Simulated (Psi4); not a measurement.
**C3H3NO (isoxazole): M06-2X/def2-SVP**

Aim: the energy change on altering one bond length of C3H3NO (isoxazole) at M06-2X/def2-SVP, from 2 runs. 

The results are computed with Psi4 1.11.

**Measured values to compare with.**

From NIST CCCBDB, for the gas: dipole moment 2.9 D.

How close the calculation comes is told below.

## (1) Starting point

The species is C3H3NO (8 atoms), meant as a singlet with charge 0. As SMILES, `c1cnoc1`. The shape is that of a PBE0-D4/def2-TZVP optimisation.

Bond lengths: C1–C2 1.416 Å, C2–N3 1.302 Å, N3–O4 1.373 Å, C1–C5 1.352 Å, O4–C5 1.333 Å, C1–H6 1.076 Å, C2–H7 1.080 Å, C5–H8 1.079 Å. Some angles: C1–C2–N3 112.0°, C2–C1–C5 102.7°, C2–N3–O4 105.7°, N3–O4–C5 109.2°, C1–C5–O4 110.4°, C1–C2–H7 129.0°, N3–C2–H7 119.0°, C2–C1–H6 128.9°, C5–C1–H6 128.4°, C1–C5–H8 133.5°.

## (2) Energy and gradient at M06-2X/def2-SVP

File run.py:

```python
import psi4

psi4.set_memory(2200000000)
psi4.set_num_threads(1)
psi4.core.set_output_file('run.log', False)

m = psi4.geometry("""
0 1
C     -0.84765555     0.61212009     1.04035092
C      1.75818229     0.00801244     1.06848895
N      2.49398495    -1.00476738    -1.05034757
O      0.38134673    -1.10057649    -2.55190506
C     -1.57508672    -0.13929171    -1.29075853
H     -1.97797633     1.45869849     2.50422727
H      3.12273463     0.27750628     2.56277098
H     -3.35552999    -0.11172061    -2.28282695
units au
symmetry c1
no_reorient
no_com
""")

psi4.set_options({
    'basis': 'def2-SVP',
    'puream': True,
    'e_convergence': 1e-09,
    'd_convergence': 1e-08,
    'scf_type': 'pk',
    'dft_radial_points': 99,
    'dft_spherical_points': 590,
})

result = psi4.gradient('m06-2x')
print('gradient / Eh bohr^-1')
print(result.np.round(6))
```

Command:

```
$ python run.py
```

run.log:

```text
[...]
  Running in c1 symmetry.
[...]
  Nuclear repulsion =  163.234937957522419
[...]
  Multiplicity = 1
[...]
  Nalpha       = 18
  Nbeta        = 18
[...]
    Number of basis functions: 85
[...]
   @RKS iter   1:  -245.62871338560333   -7.73885e-02   5.44409e-03 DIIS/ADIIS
[...]
   @RKS iter  13:  -245.74571492373676   -2.55795e-12   3.54756e-09 DIIS
[...]
    Orbital Energies [Eh]
    ---------------------
    Doubly Occupied:
       1A    -19.728243     2A    -14.811916     3A    -10.628773
       4A    -10.593813     5A    -10.568179     6A     -1.276581
       7A     -0.971519     8A     -0.896304     9A     -0.715628
      10A     -0.676046    11A     -0.633120    12A     -0.566802
      13A     -0.526401    14A     -0.490148    15A     -0.473558
      16A     -0.380904    17A     -0.373201    18A     -0.331938
[...]
  @RKS Final Energy:  -245.74571492373676
   => Energetics <=
    Nuclear Repulsion Energy =            163.2349379575224191
    One-Electron Energy =                -655.6830811675024506
    Two-Electron Energy =                 262.4880320715117819
    DFT Exchange-Correlation Energy =     -15.7856037852685578
    Empirical Dispersion Energy =           0.0000000000000000
    VV10 Nonlocal Energy =                  0.0000000000000000
    Total Energy =                       -245.7457149237367844
[...]
 Multipole Moments:
 ------------------------------------------------------------------------------------
     Multipole            Electronic (a.u.)      Nuclear  (a.u.)        Total (a.u.)
 ------------------------------------------------------------------------------------
 L = 1.  Multiply by 2.5417464519 to convert [e a0] to [Debye]
 Dipole X            :        -15.1547687           14.3105369           -0.8442318
 Dipole Y            :         11.7873014          -11.3284545            0.4588469
 Dipole Z            :         20.7303859          -20.0750141            0.6553718
 Magnitude           :                                                    1.1630907
[...]
  -Total Gradient:
     Atom            X                  Y                   Z
    ------   -----------------  -----------------  -----------------
       1        0.003162330409    -0.001783152408    -0.002624710273
       2       -0.004560881876     0.002319743659     0.003134680779
       3        0.005687711942     0.001360503725     0.006827720479
       4       -0.006375383442    -0.001357481464    -0.007236588138
       5       -0.002546471683     0.002835353508     0.005660382229
       6        0.003262618036    -0.002507597635    -0.004388152410
       7       -0.003991259143    -0.000807468596    -0.004414451155
       8        0.005386517927    -0.000062051498     0.003050720235
[...]
```

Standard output:

```text
gradient / Eh bohr^-1
[[ 3.162e-03 -1.783e-03 -2.625e-03]
 [-4.561e-03  2.320e-03  3.135e-03]
 [ 5.688e-03  1.361e-03  6.828e-03]
 [-6.375e-03 -1.357e-03 -7.237e-03]
 [-2.546e-03  2.835e-03  5.660e-03]
 [ 3.263e-03 -2.508e-03 -4.388e-03]
 [-3.991e-03 -8.070e-04 -4.414e-03]
 [ 5.387e-03 -6.200e-05  3.051e-03]]
```

It took 63 s on 1 thread of AMD EPYC 7R43 (Zen 3), shared host; peak memory 1.5 GiB.

## (3) The distorted shape: a single-point energy at M06-2X/def2-SVP

File c3h3no.inp:

```
memory 2.2 GB

molecule {
  0 1
  C
  C 1 R2
  N 2 R3 1 A3
  O 3 R4 2 A4 1 D4
  C 4 R5 3 A5 2 D5
  H 1 R6 5 A6 4 D6
  H 2 R7 3 A7 4 D7
  H 5 R8 4 A8 3 D8

  R2 = 1.415599
  R3 = 1.302313
  A3 = 112.0318
  R4 = 1.372508
  A4 = 105.67061
  D4 = -0.0
  R5 = 1.332664
  A5 = 109.19404
  D5 = -0.00106
  R6 = 1.076359
  A6 = 128.37659
  D6 = 179.9989
  R7 = 1.9445
  A7 = 118.99135
  D7 = 179.99824
  R8 = 1.078657
  A8 = 116.10387
  D8 = 179.99825
  symmetry c1
  no_reorient
  no_com
}

set globals {
  puream true
  e_convergence 1e-09
  d_convergence 1e-08
  scf_type pk
  dft_radial_points 99
  dft_spherical_points 590
}

energy_value, wavefunction = energy('m06-2x/def2-SVP', return_wfn=True)
```

Command:

```
$ psi4 -i c3h3no.inp -o c3h3no.out -n 1
```

c3h3no.out:

```text
[...]
  Running in c1 symmetry.
[...]
  Nuclear repulsion =  160.535865169722399
[...]
  Multiplicity = 1
[...]
  Nalpha       = 18
  Nbeta        = 18
[...]
    Number of basis functions: 85
[...]
   @RKS iter   1:  -245.43080982638577   -1.24692e-01   6.00238e-03 ADIIS/DIIS
[...]
   @RKS iter  13:  -245.60444287603534   -6.13909e-12   5.24098e-09 DIIS
[...]
    Orbital Energies [Eh]
    ---------------------
    Doubly Occupied:
       1A    -19.736706     2A    -14.818487     3A    -10.638943
       4A    -10.636127     5A    -10.578200     6A     -1.284389
       7A     -0.974139     8A     -0.903211     9A     -0.715214
      10A     -0.663275    11A     -0.618452    12A     -0.573418
      13A     -0.524215    14A     -0.481882    15A     -0.401661
      16A     -0.378274    17A     -0.364165    18A     -0.337813
[...]
  @RKS Final Energy:  -245.60444287603534
   => Energetics <=
    Nuclear Repulsion Energy =            160.5358651697223991
    One-Electron Energy =                -650.0954764274248419
    Two-Electron Energy =                 259.6617408571233909
    DFT Exchange-Correlation Energy =     -15.7065724754562517
    Empirical Dispersion Energy =           0.0000000000000000
    VV10 Nonlocal Energy =                  0.0000000000000000
    Total Energy =                       -245.6044428760353071
[...]
 Multipole Moments:
 ------------------------------------------------------------------------------------
     Multipole            Electronic (a.u.)      Nuclear  (a.u.)        Total (a.u.)
 ------------------------------------------------------------------------------------
 L = 1.  Multiply by 2.5417464519 to convert [e a0] to [Debye]
 Dipole X            :          0.0000184           -0.0000260           -0.0000077
 Dipole Y            :         -2.4608160            3.0919325            0.6311166
 Dipole Z            :          0.5112701           -1.5073890           -0.9961188
 Magnitude           :                                                    1.1792204
[...]
```

It took 52 s on 1 thread of AMD EPYC 7R43 (Zen 3), shared host; peak memory 1.5 GiB.

## (4) What came out

At M06-2X/def2-SVP:

```
                                                         quantity          value
                                        first shape: total energy  -245.74571 Eh
                                       first shape: dipole moment         2.96 D
                                         first shape: HOMO energy       -9.03 eV
                                         first shape: LUMO energy        0.68 eV
                                       first shape: HOMO–LUMO gap        9.71 eV
                            first shape: largest force on an atom     0.501 eV/Å
                                    distorted shape: total energy  -245.60444 Eh
                                   distorted shape: dipole moment         3.00 D
                                     distorted shape: HOMO energy       -9.19 eV
                                     distorted shape: LUMO energy       -1.61 eV
                                   distorted shape: HOMO–LUMO gap        7.58 eV
energy change with the C2–H7 bond stretched from 1.080 to 1.944 Å       3.844 eV
```

With the C2–H7 bond stretched from 1.080 to 1.944 Å the energy rises by 3.84 eV (89 kcal/mol). The first shape isn't relaxed at this level, so the change isn't measured from a minimum. A restricted reference can't describe the breaking bond well at this length. The largest force (first shape) is 0.50 eV/Å: the shape isn't a stationary point for this species at this level. Experiment gives 2.90 D for the dipole moment (NIST CCCBDB), so the computed value is 0.06 D (1.9 %) too high.
